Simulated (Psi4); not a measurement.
# wB97M-V/def2-SVP run of C6H6 (fulvene)

What is the vertical singlet–triplet gap of C6H6 (fulvene) at wB97M-V/def2-SVP? 

The calculation is run with Psi4 1.11.

1 further run of the same task is left out (set aside as unsound or not needed).

**Experimental background.**

NIST CCCBDB quotes, for the gas: dipole moment 0.42 D.

The runs below are set against these values where they give the same quantity.

## 1. The molecule

C6H6 has 12 atoms, charge 0, and is taken as a singlet. SMILES: `C=C1C=CC=C1`. The shape is that of a PBE0-D4/def2-TZVP optimisation.

Bond lengths: C1–C2 1.336 Å, C2–C3 1.465 Å, C3–C4 1.346 Å, C4–C5 1.466 Å, C2–C6 1.465 Å, C5–C6 1.346 Å, C1–H7 1.084 Å, C1–H8 1.084 Å, C3–H9 1.081 Å, C4–H10 1.082 Å, C5–H11 1.082 Å, C6–H12 1.081 Å. Some angles: C1–C2–C3 126.8°, C1–C2–C6 126.8°, C3–C2–C6 106.3°, C2–C3–C4 107.8°, C3–C4–C5 109.0°, C4–C5–C6 109.0°, C2–C6–C5 107.8°, C2–C1–H7 121.3°, C2–C1–H8 121.3°, C2–C3–H9 124.6°.

## 2. The energy at wB97M-V/def2-SVP

job.py reads:

```python
import psi4

psi4.set_memory('1600 MB')
psi4.set_num_threads(1)
psi4.set_output_file('run.log', False)

mol = psi4.geometry("""
0 1
C
C 1 1.336047
C 2 1.464752 1 126.8287
C 3 1.346037 2 107.78541 1 179.96819
C 4 1.466417 3 109.04265 2 0.0041
C 5 1.345999 4 109.04072 3 -0.00142
H 1 1.084226 2 121.33672 6 -0.00042
H 1 1.08432 7 117.32068 2 -179.98648
H 3 1.080512 4 127.64726 5 -179.99396
H 4 1.081752 3 126.40277 9 0.00257
H 5 1.081772 6 126.40885 2 179.99317
H 6 1.080614 5 127.64034 11 -0.01043
units angstrom
symmetry c1
""")

psi4.set_options({
    'reference': 'rks',
    'puream': True,
    'e_convergence': 1e-09,
    'd_convergence': 1e-08,
    'scf_type': 'pk',
    'dft_radial_points': 99,
    'dft_spherical_points': 590,
})

e_tot, wfn = psi4.energy("wb97m-v/def2-SVP", molecule=mol, return_wfn=True)
print(f'total energy {e_tot:.8f} hartree = {e_tot * 27.211386:.5f} eV')
```

Launch:

```console
$ python job.py
```

run.log, shortened:

```text
[...]
  Running in c1 symmetry.
[...]
  Nuclear repulsion =  201.663544855809647
[...]
  Multiplicity = 1
[...]
  Nalpha       = 21
  Nbeta        = 21
[...]
    Number of basis functions: 114
[...]
   @RKS iter   1:  -231.73270352207149   -3.03305e-01   4.73513e-03 ADIIS/DIIS
[...]
   @RKS iter  12:  -231.91322855531112   -1.45519e-11   4.47551e-09 DIIS
[...]
    Orbital Energies [Eh]
    ---------------------
    Doubly Occupied:
       1A    -10.376828     2A    -10.368056     3A    -10.355566
       4A    -10.355429     5A    -10.350377     6A    -10.350353
       7A     -0.987012     8A     -0.872699     9A     -0.820689
      10A     -0.739875    11A     -0.650072    12A     -0.637365
      13A     -0.610071    14A     -0.542088    15A     -0.500740
      16A     -0.495713    17A     -0.483124    18A     -0.466142
      19A     -0.441712    20A     -0.349153    21A     -0.313784
[...]
  @RKS Final Energy:  -231.91322855531112
   => Energetics <=
    Nuclear Repulsion Energy =            201.6635448558096471
    One-Electron Energy =                -709.9202238705502168
    Two-Electron Energy =                 300.4244977184324625
    DFT Exchange-Correlation Energy =     -24.2425890267259128
    Empirical Dispersion Energy =           0.0000000000000000
    VV10 Nonlocal Energy =                  0.1615417677228881
    Total Energy =                       -231.9132285553111501
[...]
 Multipole Moments:
 ------------------------------------------------------------------------------------
     Multipole            Electronic (a.u.)      Nuclear  (a.u.)        Total (a.u.)
 ------------------------------------------------------------------------------------
 L = 1.  Multiply by 2.5417464519 to convert [e a0] to [Debye]
 Dipole X            :         -0.0004192            0.0004967            0.0000775
 Dipole Y            :         -0.0000352            0.0000546            0.0000194
 Dipole Z            :          0.9343101           -1.1860569           -0.2517468
 Magnitude           :                                                    0.2517468
[...]
```

On the terminal:

```text
total energy -231.91322856 hartree = -6310.68038 eV
```

Wall time 7.9 min (1 thread of Intel Xeon Platinum 8259CL at 2.50GHz (Skylake/Cascade Lake), shared host); peak memory 0.88 GiB.

## 3. The triplet, same level

run_ase.py reads:

```python
import numpy as np
from ase.calculators.psi4 import Psi4
from ase import Atoms

a = Atoms(['C', 'C', 'C', 'C', 'C', 'C', 'H', 'H', 'H', 'H', 'H', 'H'], positions=[
    [-0.818100, -1.597600, 0.906600],
    [-0.269900, -0.537800, 0.305500],
    [0.652900, 0.430400, 0.902600],
    [0.964800, 1.337500, -0.041700],
    [0.261500, 0.997400, -1.282700],
    [-0.471600, -0.113400, -1.081700],
    [-1.493400, -2.259800, 0.376500],
    [-0.605400, -1.830200, 1.944100],
    [1.002400, 0.394600, 1.924400],
    [1.624900, 2.186300, 0.076600],
    [0.333200, 1.561600, -2.202900],
    [-1.104400, -0.624200, -1.793300],
])
calc = Psi4(atoms=a, method='wb97m-v', basis='def2-SVP', memory='1600MB', num_threads=1, charge=0, multiplicity=3, label='c6h6', reference='uks')
calc.psi4.set_options({'puream': True, 'e_convergence': 1e-09, 'd_convergence': 1e-08, 'scf_type': 'pk', 'dft_radial_points': 99, 'dft_spherical_points': 590, 'maxiter': 200})
a.calc = calc

print(f'energy: {a.get_potential_energy():.6f} eV')
```

Launch:

```console
$ python run_ase.py
```

c6h6.dat, shortened:

```text
[...]
  Running in c1 symmetry.
[...]
  Nuclear repulsion =  201.663546874712381
[...]
  Multiplicity = 3
[...]
  Nalpha       = 22
  Nbeta        = 20
[...]
    Number of basis functions: 114
[...]
   @UKS iter   1:  -231.63273238737122   -2.03334e-01   4.78024e-03 ADIIS/DIIS
[...]
   @UKS iter  15:  -231.82065299374338   -6.90648e-12   7.60159e-09 DIIS
[...]
   @S^2 Observed:                2.024929730E+00
[...]
    Orbital Energies [Eh]
    ---------------------
    Alpha Occupied:
       1A    -10.381296     2A    -10.381283     3A    -10.369814
       4A    -10.369631     5A    -10.352556     6A    -10.329550
       7A     -1.006955     8A     -0.862180     9A     -0.855213
      10A     -0.741260    11A     -0.663661    12A     -0.661415
      13A     -0.603519    14A     -0.529925    15A     -0.524545
      16A     -0.513877    17A     -0.499534    18A     -0.476552
      19A     -0.441597    20A     -0.370476    21A     -0.364418
      22A     -0.215631
    Alpha Virtual:
      23A      0.124849    24A      0.143797    25A      0.171343
[...]
  @UKS Final Energy:  -231.82065299374338
   => Energetics <=
    Nuclear Repulsion Energy =            201.6635468747123809
    One-Electron Energy =                -709.6775514277077264
    Two-Electron Energy =                 300.2913380965513284
    DFT Exchange-Correlation Energy =     -24.2595876515975526
    Empirical Dispersion Energy =           0.0000000000000000
    VV10 Nonlocal Energy =                  0.1616011142981704
    Total Energy =                       -231.8206529937433800
[...]
 Multipole Moments:
 ------------------------------------------------------------------------------------
     Multipole            Electronic (a.u.)      Nuclear  (a.u.)        Total (a.u.)
 ------------------------------------------------------------------------------------
 L = 1.  Multiply by 2.5417464519 to convert [e a0] to [Debye]
 Dipole X            :          0.6570704           -0.4862972            0.1707732
 Dipole Y            :          1.2707530           -0.9411144            0.3296386
 Dipole Z            :         -0.7205175            0.5334308           -0.1870867
 Magnitude           :                                                    0.4157241
[...]
```

The script printed:

```text
energy: -6308.161277 eV
```

Run time: 11 min. Hardware: 1 thread of Intel Xeon Platinum 8259CL at 2.50GHz (Skylake/Cascade Lake), shared host; peak memory 0.9 GiB.

## 4. Outcome

At wB97M-V/def2-SVP:

| quantity | value |
| --- | --- |
| singlet: total energy | -231.91323 Eh |
| singlet: dipole moment | 0.64 D |
| singlet: HOMO energy | -8.54 eV |
| singlet: LUMO energy | 0.27 eV |
| singlet: HOMO–LUMO gap | 8.81 eV |
| triplet: total energy | -231.82065 Eh |
| triplet: dipole moment | 1.06 D |
| triplet: HOMO energy (highest over α and β) | -5.87 eV |
| triplet: LUMO energy (lowest over α and β) | -2.06 eV |
| triplet: ⟨S²⟩ | 2.025 |
| vertical energy of the triplet above the singlet | 2.519 eV |

In words: At this shape the triplet lies 2.52 eV (243 kJ/mol) above the singlet. At wB97M-V/def2-SVP: Experiment gives 0.42 D for the dipole moment (NIST CCCBDB), so the computed value is 0.22 D (52 %) too high.
